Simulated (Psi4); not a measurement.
# N2 (nitrogen): BHLYP/def2-TZVPPD

What is the vertical ionisation energy of N2 (nitrogen) at BHLYP/def2-TZVPPD? 

The calculation is run with Psi4 1.11.

**The experiment to reproduce.**

From NIST CCCBDB, for the gas: vertical ionisation energy 15.58 eV.

How close the calculation comes is told below.

**1. The system as given**

The species is N2 (2 atoms), meant as a singlet with charge 0. As SMILES, `N#N`. The shape is that of a PBE0-D4/def2-TZVP optimisation.

Bond lengths: N1–N2 1.090 Å.

**2. Energy and forces at BHLYP/def2-TZVPPD**

Input file job.inp:

```
memory 1.6 GB

molecule {
  0 1
  N      0.465500    -0.150300     0.239800
  N     -0.465500     0.150300    -0.239800
  symmetry c1
  no_reorient
  no_com
}

set {
  basis def2-TZVPPD
  puream true
  e_convergence 1e-09
  d_convergence 1e-08
  scf_type pk
  dft_radial_points 99
  dft_spherical_points 590
}

e, wfn = gradient('bhhlyp', return_wfn=True)
print_variables()
```

Run with:

```sh
$ psi4 job.inp job.out -n 1
```

job.out:

```text
[...]
  Running in c1 symmetry.
[...]
  Nuclear repulsion =   23.798341769446314
[...]
  Multiplicity = 1
[...]
  Nalpha       = 7
  Nbeta        = 7
[...]
    Number of basis functions: 74
[...]
   @RKS iter   1:  -109.49098574693946   -6.36011e-01   3.20616e-03 ADIIS/DIIS
[...]
   @RKS iter   7:  -109.51260422136447   -2.56506e-11   3.17637e-09 DIIS
[...]
    Orbital Energies [Eh]
    ---------------------
    Doubly Occupied:
       1A    -14.910883     2A    -14.908273     3A     -1.273845
       4A     -0.647793     5A     -0.538113     6A     -0.538113
       7A     -0.520949
[...]
  @RKS Final Energy:  -109.51260422136447
   => Energetics <=
    Nuclear Repulsion Energy =             23.7983417694463135
    One-Electron Energy =                -194.8360794442074280
    Two-Electron Energy =                  68.6142663877485575
    DFT Exchange-Correlation Energy =      -7.0891329343519258
    Empirical Dispersion Energy =           0.0000000000000000
    VV10 Nonlocal Energy =                  0.0000000000000000
    Total Energy =                       -109.5126042213644695
[...]
 Multipole Moments:
 ------------------------------------------------------------------------------------
     Multipole            Electronic (a.u.)      Nuclear  (a.u.)        Total (a.u.)
 ------------------------------------------------------------------------------------
 L = 1.  Multiply by 2.5417464519 to convert [e a0] to [Debye]
 Dipole X            :          0.0000000            0.0000000            0.0000000
 Dipole Y            :         -0.0000000            0.0000000           -0.0000000
 Dipole Z            :          0.0000000            0.0000000            0.0000000
 Magnitude           :                                                    0.0000000
[...]
  -Total Gradient:
     Atom            X                  Y                   Z
    ------   -----------------  -----------------  -----------------
       1        0.033478826759    -0.010809597759     0.017246450411
       2       -0.033478826759     0.010809597759    -0.017246450411
[...]
```

It took 6.3 s on 1 thread of Intel Xeon Platinum 8375C at 2.90GHz (Ice Lake), shared host; peak memory 0.49 GiB.

**3. The doublet cation: the energy at UBHLYP/def2-TZVPPD**

Input file job.py:

```python
import psi4

psi4.set_memory(1600000000)
psi4.set_num_threads(1)
psi4.set_output_file('output.dat', False)

mol = psi4.geometry("""
1 2
N
N 1 1.089558
symmetry c1
""")

psi4.set_options({
    'basis': 'def2-TZVPPD',
    'reference': 'uks',
    'puream': True,
    'e_convergence': 1e-09,
    'd_convergence': 1e-08,
    'scf_type': 'pk',
    'dft_radial_points': 99,
    'dft_spherical_points': 590,
    'maxiter': 200,
})

result, w = psi4.energy("BHHLYP", molecule=mol, return_wfn=True)
psi4.oeprop(w, "WIBERG_LOWDIN_INDICES", "MAYER_INDICES", "MULLIKEN_CHARGES")
print('E =', round(result, 9))
for k, v in sorted(psi4.core.scalar_variables().items()):
    print(f'{k:45s} {v:18.10f}')
```

Run with:

```sh
$ python job.py
```

output.dat:

```text
[...]
  Running in c1 symmetry.
[...]
  Nuclear repulsion =   23.798350636524169
[...]
  Multiplicity = 2
[...]
  Nalpha       = 7
  Nbeta        = 6
[...]
    Number of basis functions: 74
[...]
   @UKS iter   1:  -108.90349699748924   -4.85212e-02   2.14436e-03 ADIIS/DIIS
[...]
   @UKS iter   9:  -108.92155585936112   -4.26326e-13   7.26733e-10 DIIS
[...]
   @S^2 Observed:                7.572524898E-01
[...]
    Orbital Energies [Eh]
    ---------------------
    Alpha Occupied:
       1A    -15.406916     2A    -15.404202     3A     -1.725354
       4A     -1.115446     5A     -1.004245     6A     -0.959326
       7A     -0.959326
    Alpha Virtual:
       8A     -0.374948     9A     -0.374948    10A     -0.150903
      11A     -0.095021    12A      0.002816    13A      0.022760
      14A      0.022760    15A      0.030214    16A      0.030214
      17A      0.081191    18A      0.081191    19A      0.128762
      20A      0.213339    21A      0.213339    22A      0.214949
      23A      0.214949    24A      0.248815    25A      0.267604
[...]
  @UKS Final Energy:  -108.92155585936112
   => Energetics <=
    Nuclear Repulsion Energy =             23.7983506365241695
    One-Electron Energy =                -188.5841055900534968
    Two-Electron Energy =                  62.7339172790693880
    DFT Exchange-Correlation Energy =      -6.8697181849011715
    Empirical Dispersion Energy =           0.0000000000000000
    VV10 Nonlocal Energy =                  0.0000000000000000
    Total Energy =                       -108.9215558593611206
[...]
 Multipole Moments:
 ------------------------------------------------------------------------------------
     Multipole            Electronic (a.u.)      Nuclear  (a.u.)        Total (a.u.)
 ------------------------------------------------------------------------------------
 L = 1.  Multiply by 2.5417464519 to convert [e a0] to [Debye]
 Dipole X            :         -0.0000000            0.0000000           -0.0000000
 Dipole Y            :         -0.0000000            0.0000000           -0.0000000
 Dipole Z            :         -0.0000000            0.0000000           -0.0000000
 Magnitude           :                                                    0.0000000
[...]
  Mulliken Charges: (a.u.)
   Center  Symbol    Alpha    Beta     Spin     Total
       1     N     3.50000  3.00000  0.50000  0.50000
       2     N     3.50000  3.00000  0.50000  0.50000
   Total alpha =  7.00000, Total beta =  6.00000, Total charge =  1.00000
  Mayer Bond Indices:
  Total Bond Index:
  Irrep: 1 Size: 2 x 2
                 1                   2
[...]
```

The script printed:

```text
E = -108.921555859
CURRENT ENERGY                                   -108.9215558594
CURRENT REFERENCE ENERGY                         -108.9215558594
DD SOLVATION ENERGY                                 0.0000000000
DFT FUNCTIONAL TOTAL ENERGY                      -108.9215558594
DFT TOTAL ENERGY                                 -108.9215558594
DFT VV10 ENERGY                                     0.0000000000
DFT XC ENERGY                                      -6.8697181849
GRID ELECTRONS ALPHA                                6.9999999882
GRID ELECTRONS BETA                                 5.9999999882
GRID ELECTRONS TOTAL                               12.9999999764
NUCLEAR REPULSION ENERGY                           23.7983506365
ONE-ELECTRON ENERGY                              -188.5841055901
PCM POLARIZATION ENERGY                             0.0000000000
PE ENERGY                                           0.0000000000
SCF ITERATION ENERGY                             -108.9215558594
SCF ITERATIONS                                      9.0000000000
SCF TOTAL ENERGY                                 -108.9215558594
TWO-ELECTRON ENERGY                                62.7339172791
XC GRID RADIAL POINTS                              99.0000000000
XC GRID SPHERICAL POINTS                          590.0000000000
XC GRID TOTAL POINTS                           114080.0000000000
```

Wall time 6.3 s (1 thread of Intel Xeon Platinum 8375C at 2.90GHz (Ice Lake), shared host); peak memory 0.49 GiB.

**4. What came out**

Level: BHLYP/def2-TZVPPD.

| quantity | value |
| --- | --- |
| singlet N2: total energy | -109.51260 Eh |
| singlet N2: dipole moment | 0.00 D |
| singlet N2: HOMO energy | -14.18 eV |
| singlet N2: LUMO energy | 0.87 eV |
| singlet N2: HOMO–LUMO gap | 15.05 eV |
| singlet N2: largest force on an atom | 2.015 eV/Å |
| doublet cation: total energy | -108.92156 Eh |
| doublet cation: HOMO energy (highest over α and β) | -25.73 eV |
| doublet cation: LUMO energy (lowest over α and β) | -18.07 eV |
| doublet cation: ⟨S²⟩ | 0.757 |
| vertical ionisation energy (to the doublet cation) | 16.083 eV |

What this shows: Removing an electron at fixed nuclei costs 16.08 eV (371 kcal/mol). The largest force (singlet N2) is 2.01 eV/Å: the shape isn't a stationary point for this species at this level. The negative HOMO energy of the first species, 14.18 eV, lies 1.91 eV below that difference. The measured vertical value is 15.58 eV (NIST CCCBDB): this level is 0.50 eV (3 %) too high.
